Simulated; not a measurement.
With plane-wave PAW r²SCAN, TaSi2 in the hexagonal phase (P6_422; Ta on 3c, Si on 6i) relaxes to a = 4.781 Å, c = 6.555 Å. Its formation energy from the elements is -0.46 eV/atom, with no fitted shifts.

Electronic character: metallic (no gap). Gap from r²SCAN with spin–orbit coupling: none (metallic).

The bulk modulus is 194 GPa. The relaxed-ion elastic constants in GPa are C11 = 382, C12 = 73.9, C13 = 94.1, C33 = 489, C44 = 149. The elastic constants imply a Debye temperature near 558 K. The highest mode at Γ lies at 412 cm⁻¹. Bader charges are Ta +0.96, Si -0.48 e.

Measured, for comparison: ΔH_f (eV/atom) -0.48 [room temperature; 298 K; as given in Amanda Wang, Ryan Kingsbury, Matthew McDermott et al., Scientific Reports (2021), doi:10.1038/s41598-021-94550-5] against -0.46. The calculation is for a static lattice.

The workflow started from a Materials Project entry (that database holds measured and hypothetical structures alike); the Crystallography Open Database files this formula in space group No. 181, but the cells were not matched. Whether it is the stable phase at ambient conditions was not checked. Symmetry was held in the r²SCAN relaxation; its stability against distortions is not shown here. No spin polarisation was allowed. As this level gives no gap, shear constants depend on the k-mesh and smearing (Fermi–Dirac, 0.1 eV here). As this level gives no gap, phonon frequencies hold no LO–TO term and depend on the k-mesh and smearing (Fermi–Dirac, 0.1 eV here). On the denser mesh and wider smearing of the elastic run this cell carries a stress of 0.5 GPa. The references are the lowest solids computed at this level, not always the standard phases. Spin–orbit coupling is left out wherever it is not named.

Potentials: the earlier of the program's two PAW sets. The files were generated under PBE; for other functionals the program regenerates the frozen cores, and for LDA and PBEsol the local potential too.
